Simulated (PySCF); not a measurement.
Molecule: SMILES CC(Cl)Cl, C₂H₄Cl₂.

Numbering as in the mapped SMILES `[CH3:1][CH:2]([Cl:3])[Cl:4]`; H(Xn) means a hydrogen on atom n.

Spin–spin couplings on one PBE0-D3(BJ)/def2-SVP geometry, PySCF, gas phase, non-relativistic, equivalent pairs averaged; isotopes 1H; basis pcJ-1.

Reference values (Hz): 3J(H(C1),H(C2)) = 6.1 (measured; solution (compiled); Pretsch, Buehlmann, Badertscher, Structure Determination of Organic Compounds, 4th ed., Springer 2009).

Question: How do the couplings (Hz) change with the functional? Times are CPU seconds on shared hosts with different chips, so compare them loosely.

Answer: 
```
functional  functions  3J(H(C1),H(C2))  abs. error  core-s
        HF        156              9.5         3.4     9.9
       LDA        156              5.6         0.5     7.6
       PBE        156              6.6         0.5      12
       KT2        156              8.0         1.9      13
     B3LYP        156              7.2         1.1      17
      PBE0        156              6.9         0.8      16
     B97-2        156              6.4         0.3      16
 BHandHLYP        156              7.8         1.7      18
 CAM-B3LYP        156              7.4         1.3      22
```

Errors compare magnitudes, without vibrational corrections. Closest: B97-2; furthest: HF.

Hardware for the timed runs behind this: one thread of Arm Neoverse V1 (where recorded). Some machines were shared with other jobs.
